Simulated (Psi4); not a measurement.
# C3H6O (SMILES CC1CO1): wB97X/def2-SVP

What is the vertical singlet–triplet gap of C3H6O at wB97X/def2-SVP? 

Program for the calculation: Psi4 1.11.

1 further run of the same task is left out (set aside as unsound or not needed).

**The experiment to reproduce.**

NIST CCCBDB quotes, for the gas: dipole moment 2.01 D.

How close the calculation comes is told below.

**1. The molecule**

C3H6O: 10 atoms, total charge 0, spin state singlet. As SMILES, `CC1CO1`. Geometry: relaxed at PBE0-D4/def2-TZVP.

Bond lengths: C1–C2 1.495 Å, C2–C3 1.459 Å, C2–O4 1.420 Å, C3–O4 1.418 Å, C1–H5 1.091 Å, C1–H6 1.093 Å, C1–H7 1.093 Å, C2–H8 1.090 Å, C3–H9 1.088 Å, C3–H10 1.087 Å. Some angles: C1–C2–C3 122.2°, C1–C2–O4 116.7°, C3–C2–O4 59.0°, C2–C3–O4 59.1°, C2–O4–C3 61.9°, C1–C2–H8 115.7°, C3–C2–H8 117.1°, O4–C2–H8 113.3°, C2–C1–H5 110.5°, C2–C1–H6 110.6°.

**2. A single-point energy at wB97X/def2-SVP**

The input, c3h6o.xyz:

```xyz
10
C3H6O
C      0.210800     0.403200    -1.162600
C      0.448800    -0.233800     0.169000
C     -0.546800    -0.202400     1.234900
O     -0.330600    -1.380700     0.475800
H     -0.858600     0.462700    -1.372600
H      0.629100     1.412900    -1.185300
H      0.685000    -0.176600    -1.958300
H      1.492600    -0.328400     0.468200
H     -1.496300     0.297800     1.056000
H     -0.234000    -0.254600     2.274900
```

The input, job.py:

```python
import psi4

psi4.set_memory('1600 MB')
psi4.set_num_threads(1)
psi4.set_output_file('run.log', False)

with open('c3h6o.xyz') as f:
    atoms = ''.join(f.readlines()[2:])
geom = psi4.geometry('0 1\n' + atoms + 'symmetry c1')

psi4.set_options({
    'basis': 'def2-SVP',
    'puream': True,
    'e_convergence': 1e-09,
    'd_convergence': 1e-08,
    'scf_type': 'pk',
    'dft_radial_points': 99,
    'dft_spherical_points': 590,
})

result, w = psi4.energy('wb97x', return_wfn=True)
psi4.oeprop(w, 'MULLIKEN_CHARGES', 'MAYER_INDICES', 'QUADRUPOLE')
print(f'wb97x energy: {result:.10f} Eh')
```

Started as:

```sh
$ python job.py
```

run.log:

```text
[...]
  Running in c1 symmetry.
[...]
  Nuclear repulsion =  125.391482088641467
[...]
  Multiplicity = 1
[...]
  Nalpha       = 16
  Nbeta        = 16
[...]
    Number of basis functions: 86
[...]
   @RKS iter   1:  -192.79561423341269   -3.06788e-01   5.53955e-03 ADIIS/DIIS
[...]
   @RKS iter  11:  -192.91597354816037   -5.62750e-12   9.82724e-09 DIIS
[...]
    Orbital Energies [Eh]
    ---------------------
    Doubly Occupied:
       1A    -19.206123     2A    -10.322117     3A    -10.316266
       4A    -10.269402     5A     -1.196529     6A     -0.870839
       7A     -0.775926     8A     -0.713281     9A     -0.625494
      10A     -0.580126    11A     -0.538344    12A     -0.512411
      13A     -0.481927    14A     -0.471440    15A     -0.402880
      16A     -0.370887
[...]
  @RKS Final Energy:  -192.91597354816037
   => Energetics <=
    Nuclear Repulsion Energy =            125.3914820886414674
    One-Electron Energy =                -508.9107482097653019
    Two-Electron Energy =                 209.3384239894304244
    DFT Exchange-Correlation Energy =     -18.7351314164669276
    Empirical Dispersion Energy =           0.0000000000000000
    VV10 Nonlocal Energy =                  0.0000000000000000
    Total Energy =                       -192.9159735481603661
[...]
 Multipole Moments:
 ------------------------------------------------------------------------------------
     Multipole            Electronic (a.u.)      Nuclear  (a.u.)        Total (a.u.)
 ------------------------------------------------------------------------------------
 L = 1.  Multiply by 2.5417464519 to convert [e a0] to [Debye]
 Dipole X            :         -0.3658300            0.5629012            0.1970712
 Dipole Y            :         -2.5900116            3.3609665            0.7709549
 Dipole Z            :          1.6632208           -1.6188762            0.0443445
 Magnitude           :                                                    0.7969786
 L = 2.  Multiply by 1.3450342976 to convert [e a0^2] to [Debye ang]
 Quadrupole XX       :        -53.9013557           36.3327949          -17.5685608
 Quadrupole XY       :        -12.0103573           11.3182961           -0.6920612
[...]
  Mulliken Charges: (a.u.)
   Center  Symbol    Alpha    Beta     Spin     Total
       1     C     2.98113  2.98113  0.00000  0.03775
       2     C     3.01983  3.01983  0.00000 -0.03966
       3     C     2.93155  2.93155  0.00000  0.13690
       4     O     4.17215  4.17215  0.00000 -0.34430
       5     H     0.48807  0.48807  0.00000  0.02385
       6     H     0.48249  0.48249  0.00000  0.03501
       7     H     0.47867  0.47867  0.00000  0.04266
       8     H     0.48272  0.48272  0.00000  0.03455
       9     H     0.48363  0.48363  0.00000  0.03273
      10     H     0.47975  0.47975  0.00000  0.04050
[...]
```

On the terminal:

```text
wb97x energy: -192.9159735482 Eh
```

Run time: 29 s. Hardware: 1 thread of Intel Xeon Platinum 8259CL at 2.50GHz (Skylake/Cascade Lake), shared host; peak memory 1 GiB.

**3. The triplet, same level**

The input, input.json:

```json
{
 "schema_name": "qcschema_input",
 "schema_version": 1,
 "molecule": {
  "schema_name": "qcschema_molecule",
  "schema_version": 2,
  "symbols": ["C", "C", "C", "O", "H", "H", "H", "H", "H", "H"],
  "geometry": [0.39835427, 0.76193757, -2.19699559, 0.84810908, -0.44181797, 0.31936372, -1.03330224, -0.38248057, 2.33362279, -0.62474346, -2.60914486, 0.89913169, -1.62251885, 0.87437628, -2.59383808, 1.18882671, 2.66999404, -2.23989238, 1.2944624, -0.33372563, -3.70065067, 2.82060521, -0.62058606, 0.88476977, -2.8275972, 0.56276044, 1.99555079, -0.44219591, -0.48112427, 4.29893796],
  "molecular_charge": 0,
  "molecular_multiplicity": 3,
  "fix_symmetry": "c1"
 },
 "driver": "energy",
 "model": {
  "method": "wb97x",
  "basis": "def2-SVP"
 },
 "keywords": {
  "reference": "uks",
  "puream": true,
  "e_convergence": 1e-09,
  "d_convergence": 1e-08,
  "scf_type": "pk",
  "dft_radial_points": 99,
  "dft_spherical_points": 590,
  "maxiter": 200
 }
}
```

Started as:

```sh
$ psi4 --qcschema input.json -n 1 --memory 1600MB
```

stdout:

```text
[...]
  Running in c1 symmetry.
[...]
  Nuclear repulsion =  125.391482251937049
[...]
  Multiplicity = 3
[...]
  Nalpha       = 17
  Nbeta        = 15
[...]
    Number of basis functions: 86
[...]
   @UKS iter   1:  -192.46732342754930    2.15030e-02   5.67282e-03 ADIIS/DIIS
[...]
   @UKS iter  32:  -192.60801107971466   -3.16049e-11   9.17603e-09 DIIS
[...]
   @S^2 Observed:                2.005999056E+00
[...]
    Orbital Energies [Eh]
    ---------------------
    Alpha Occupied:
       1A    -19.315118     2A    -10.305875     3A    -10.280569
       4A    -10.266102     5A     -1.280613     6A     -0.886872
       7A     -0.798962     8A     -0.736078     9A     -0.670231
      10A     -0.614273    11A     -0.573734    12A     -0.537848
      13A     -0.508333    14A     -0.477471    15A     -0.472091
      16A     -0.426848    17A     -0.066632
    Alpha Virtual:
      18A      0.159100    19A      0.182306    20A      0.190182
      21A      0.206009    22A      0.229408    23A      0.238370
      24A      0.254066    25A      0.336293    26A      0.413365
[...]
  @UKS Final Energy:  -192.60801107971466
   => Energetics <=
    Nuclear Repulsion Energy =            125.3914822519370489
    One-Electron Energy =                -508.0864132675050087
    Two-Electron Energy =                 208.8146301024365812
    DFT Exchange-Correlation Energy =     -18.7277101665833037
    Empirical Dispersion Energy =           0.0000000000000000
    VV10 Nonlocal Energy =                  0.0000000000000000
    Total Energy =                       -192.6080110797146574
[...]
 Multipole Moments:
 ------------------------------------------------------------------------------------
     Multipole            Electronic (a.u.)      Nuclear  (a.u.)        Total (a.u.)
 ------------------------------------------------------------------------------------
 L = 1.  Multiply by 2.5417464519 to convert [e a0] to [Debye]
 Dipole X            :         -0.1353548            0.5629012            0.4275464
 Dipole Y            :         -3.2622272            3.3609665            0.0987392
 Dipole Z            :          1.1840250           -1.6188763           -0.4348513
 Magnitude           :                                                    0.6177710
[...]
```

The result, in JSON:

```text
{
 "driver": "energy",
 "model": {
  "method": "wb97x",
  "basis": "def2-SVP"
 },
 "success": true,
 "return_result": -192.60801107971466,
 "properties": {
  "calcinfo_nbasis": 86,
  "calcinfo_nmo": 86,
  "calcinfo_nalpha": 17,
  "calcinfo_nbeta": 15,
  "calcinfo_natom": 10,
  "nuclear_repulsion_energy": 125.39148225193705,
  "return_energy": -192.60801107971466,
  "scf_one_electron_energy": -508.086413267505,
  "scf_two_electron_energy": 208.81463010243658,
  "scf_xc_energy": -18.727710166583304,
  "scf_dipole_moment": [0.42754639252936455, 0.09873921840693445, -0.4348512570900669],
  "scf_total_energy": -192.60801107971466,
  "scf_iterations": 32
 }
}
```

It took 1.9 min on 1 thread of Intel Xeon Platinum 8259CL at 2.50GHz (Skylake/Cascade Lake), shared host; peak memory 1 GiB.

**4. What came out**

Level: wB97X/def2-SVP.

| quantity | value |
| --- | --- |
| singlet: total energy | -192.91597 Eh |
| singlet: dipole moment | 2.03 D |
| singlet: HOMO energy | -10.09 eV |
| singlet: LUMO energy | 4.37 eV |
| singlet: HOMO–LUMO gap | 14.47 eV |
| triplet: total energy | -192.60801 Eh |
| triplet: dipole moment | 1.57 D |
| triplet: HOMO energy (highest over α and β) | -1.81 eV |
| triplet: ⟨S²⟩ | 2.006 |
| vertical energy of the triplet above the singlet | 8.380 eV |

At this shape the triplet lies 8.38 eV (809 kJ/mol) above the singlet. Mulliken charges (singlet) run from -0.34 on O4 to +0.14 on C3; they depend strongly on the basis. At wB97X/def2-SVP: Experiment gives 2.01 D for the dipole moment (NIST CCCBDB), so the computed value is 0.02 D (0.8 %) too high.
